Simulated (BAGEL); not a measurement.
**HF/def2-SVPD (density fitting with qzvpp-jkfit) run of C3HN (cyanoacetylene)**

What is the vertical electron affinity of C3HN (cyanoacetylene) at HF/def2-SVPD (density fitting with qzvpp-jkfit)? 

The results are computed with BAGEL 1.2.2.

2 further runs of the same task are left out: 2 set aside as unsound or not needed. Runs told in other sessions of the task aren't counted.

**Measured values to compare with.**

NIST CCCBDB quotes, for the gas: dipole moment 3.72 D.

How close the calculation comes is told below.

### 1 The structure to begin with

The species is C3HN (5 atoms), meant as a singlet with charge 0. As SMILES, `C#CC#N`. Geometry: relaxed at PBE0-D4/def2-TZVP.

Bond lengths: C1–C2 1.201 Å, C2–C3 1.369 Å, C3–N4 1.154 Å, C1–H5 1.066 Å. Angles: C1–C2–C3 180.0°, C2–C3–N4 180.0°, C2–C1–H5 179.9°.

### 2 The energy at HF/def2-SVPD (density fitting with qzvpp-jkfit)

The input, input.json:

```json
{ "bagel": [

{
  "title": "molecule",
  "basis": "def2-svpd.json",
  "df_basis": "qzvpp-jkfit",
  "angstrom": "true",
  "geometry": [
    { "atom": "C", "xyz": [      -0.137800,       1.253000,       0.148800 ] },
    { "atom": "C", "xyz": [      -0.000300,       0.068900,       0.002100 ] },
    { "atom": "C", "xyz": [       0.157500,      -1.280600,      -0.165000 ] },
    { "atom": "N", "xyz": [       0.291100,      -2.418400,      -0.305600 ] },
    { "atom": "H", "xyz": [      -0.260600,       2.303500,       0.278300 ] }
  ]
},

{ "title": "hf" },

{ "title": "print", "file": "orbitals.molden", "orbitals": "true" }

]}
```

The basis set def2-SVPD is read from a file made from the Basis Set Exchange's data (not shown).

Command:

```
$ BAGEL_NUM_THREADS=1 BAGEL input.json > input.out
```

What it wrote:

```text
* using 1 threads per process

  ===============================================================
  ===============================================================

  *** Geometry ***

  { "atom" : "C", "xyz" : [     -0.260404,      2.367827,      0.281191 ] },
  { "atom" : "C", "xyz" : [     -0.000567,      0.130202,      0.003968 ] },
  { "atom" : "C", "xyz" : [      0.297632,     -2.419983,     -0.311805 ] },
  { "atom" : "N", "xyz" : [      0.550099,     -4.570114,     -0.577500 ] },
  { "atom" : "H", "xyz" : [     -0.492463,      4.352984,      0.525911 ] },

  Number of auxiliary basis functions:      320

  Since a DF basis is specified, we compute 2- and 3-index integrals:
    o Being stored without compression. Storage requirement is 0.020 GB

  Number of basis functions:       88
  Number of electrons      :       26

    * METHOD: MOLECULE                             0.24

  *** RHF ***

  === Nuclear Repulsion ===
    77.2500150810

      * DIIS with orbital gradients will be used.

  === RHF iteration (def2-svpd.json) ===
      0       -168.29461063          0.01605736           0.05
      1       -168.36019371          0.01283259           0.05
      2       -168.41619111          0.00261129           0.05
      3       -168.41906578          0.00075063           0.05
      4       -168.41930667          0.00024166           0.05
      5       -168.41933326          0.00007355           0.05
      6       -168.41933681          0.00002272           0.05
      7       -168.41933719          0.00000820           0.05
      8       -168.41933721          0.00000477           0.05
      9       -168.41933722          0.00000114           0.05
     10       -168.41933722          0.00000040           0.09
     11       -168.41933722          0.00000021           0.04
     12       -168.41933722          0.00000006           0.05
     13       -168.41933722          0.00000002           0.05
     14       -168.41933722          0.00000001           0.05
    * SCF iteration converged.

    * Permanent dipole moment:
           (    0.188941,    -1.614541,    -0.199523) a.u.

    * METHOD: HF                                   0.92

    * METHOD: PRINT                                0.02

  ===============================================================
```

Wall time 1.6 s (1 thread of Intel Xeon Platinum 8259CL at 2.50GHz (Skylake/Cascade Lake), shared host); peak memory 0.097 GiB.

### 3 The doublet anion, same level

The input, job.json:

```json
{ "bagel": [

{
  "title": "molecule",
  "basis": "def2-svpd.json",
  "df_basis": "qzvpp-jkfit",
  "angstrom": true,
  "geometry": [
    { "atom": "C", "xyz": [      -0.137800,       1.253000,       0.148800 ] },
    { "atom": "C", "xyz": [      -0.000300,       0.068900,       0.002100 ] },
    { "atom": "C", "xyz": [       0.157500,      -1.280600,      -0.165000 ] },
    { "atom": "N", "xyz": [       0.291100,      -2.418400,      -0.305600 ] },
    { "atom": "H", "xyz": [      -0.260600,       2.303500,       0.278300 ] }
  ]
},

{
  "title": "uhf",
  "charge": -1,
  "nopen": 1
},

{
  "title": "print",
  "file": "orbitals.molden",
  "orbitals": true
}

]}
```

The basis set def2-SVPD is read from a file made from the Basis Set Exchange's data (not shown).

Command:

```
$ BAGEL_NUM_THREADS=1 BAGEL job.json > job.out
```

What it wrote:

```text
* using 1 threads per process

  ===============================================================
  ===============================================================

  *** Geometry ***

  { "atom" : "C", "xyz" : [     -0.260404,      2.367827,      0.281191 ] },
  { "atom" : "C", "xyz" : [     -0.000567,      0.130202,      0.003968 ] },
  { "atom" : "C", "xyz" : [      0.297632,     -2.419983,     -0.311805 ] },
  { "atom" : "N", "xyz" : [      0.550099,     -4.570114,     -0.577500 ] },
  { "atom" : "H", "xyz" : [     -0.492463,      4.352984,      0.525911 ] },

  Number of auxiliary basis functions:      320

  Since a DF basis is specified, we compute 2- and 3-index integrals:
    o Being stored without compression. Storage requirement is 0.020 GB

  Number of basis functions:       88
  Number of electrons      :       26

    * METHOD: MOLECULE                             0.17

  *** Open-shell HF ***

  === Nuclear Repulsion ===
    77.2500150810

      * DIIS with orbital gradients will be used.

  === UHF iteration (def2-svpd.json) ===
      0       -168.18836018          0.03422306           0.10
      1       -168.31710222          0.02219066           0.10
      2       -168.33813207          0.01690002           0.10
      3       -168.36784848          0.00210972           0.10
      4       -168.36877128          0.00071650           0.10
      5       -168.36913709          0.00030417           0.09
      6       -168.36926394          0.00019901           0.08
      7       -168.36935767          0.00015383           0.07
      8       -168.36945370          0.00008797           0.07
      9       -168.36948684          0.00006058           0.07
     10       -168.36950443          0.00002853           0.07
     11       -168.36950924          0.00001538           0.07
     12       -168.36951243          0.00000733           0.07
     13       -168.36951402          0.00000431           0.07
     14       -168.36951496          0.00000286           0.07
     15       -168.36951564          0.00000179           0.08
     16       -168.36951594          0.00000134           0.07
     17       -168.36951614          0.00000115           0.07
     18       -168.36951624          0.00000087           0.07
     19       -168.36951630          0.00000065           0.07
     20       -168.36951631          0.00000052           0.08
     21       -168.36951632          0.00000055           0.07
     22       -168.36951632          0.00000055           0.07
     23       -168.36951632          0.00000051           0.07
     24       -168.36951633          0.00000051           0.07
     25       -168.36951633          0.00000051           0.07
     26       -168.36951635          0.00000043           0.07
     27       -168.36951642          0.00000024           0.07
     28       -168.36951645          0.00000015           0.07
     29       -168.36951645          0.00000011           0.07
     30       -168.36951646          0.00000006           0.07
     31       -168.36951646          0.00000003           0.07
     32       -168.36951646          0.00000002           0.07
     33       -168.36951646          0.00000001           0.07
     34       -168.36951646          0.00000001           0.07
    * SCF iteration converged.

    * S^2 (UHF) is 0.8021

    * Permanent dipole moment:
           (    0.117334,    -1.000186,    -0.123391) a.u.

    * METHOD: UHF                                  2.88

    * METHOD: PRINT                                0.02

  ===============================================================
```

It took 3.6 s on 1 thread of Intel Xeon Platinum 8259CL at 2.50GHz (Skylake/Cascade Lake), shared host; peak memory 0.097 GiB.

### 4 Summary of results

Level: HF/def2-SVPD (density fitting with qzvpp-jkfit).

```
                                         quantity          value
                       singlet C3HN: total energy  -168.41934 Eh
                      singlet C3HN: dipole moment         4.16 D
                        singlet C3HN: HOMO energy      -11.75 eV
                        singlet C3HN: LUMO energy        2.20 eV
                      singlet C3HN: HOMO–LUMO gap       13.95 eV
                      doublet anion: total energy  -168.36952 Eh
                              doublet anion: ⟨S²⟩          0.802
vertical electron affinity (to the doublet anion)      -1.356 eV
```

The anion lies 1.36 eV (131 kJ/mol) above the neutral: the electron isn't bound at this level, and such a value depends on the basis. Hartree–Fock misses the correlation that binds many anions. At HF/def2-SVPD: The measured dipole moment is 3.72 D (NIST CCCBDB); the computed value is 0.44 D (12 %) too high.
